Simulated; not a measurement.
### Question
PbO in space group P4/nmm (No. 129; Pb on 2c, O on 2a) is relaxed with r²SCAN+D4 (plane waves, PAW). What lattice parameters of the conventional cell result?

### Answer
a = 3.984 Å, c = 5.120 Å.

### Question
Give the free coordinates with the occupied sites.

### Answer
In one choice of origin and axes:

```tsv
atom	site	symmetry	x	y	z
Pb	2c	4mm	0.5000	0.0000	0.2314
O	2a	-4m2	0.0000	0.0000	0.0000
```

### Question
Is it a metal or does it have a gap at this level?

### Answer
A gap of 1.64 eV, indirect.

Measured, for comparison: gap (eV) 2.03 [optical gap; temperature not stated; as given in Jiangang He, Cesare Franchini, Journal of Physics Condensed Matter (2017), arXiv:1706.08159] against 1.64; a (Å) 3.975 [room temperature; as given in P. Canepa, P. Ugliengo, M. Alfredsson, The Journal of Physical Chemistry C (2012), arXiv:1204.2842] against 3.984; c (Å) 5.023 [room temperature; as given in P. Canepa, P. Ugliengo, M. Alfredsson, The Journal of Physical Chemistry C (2012), arXiv:1204.2842] against 5.120. The calculation is for a static lattice.

The cell was relaxed with r²SCAN+D4 under the symmetry of its start; of distortions, only those at the zone centre were tested. Spin–orbit coupling is left out.

Potentials: the later of the program's two PAW sets.
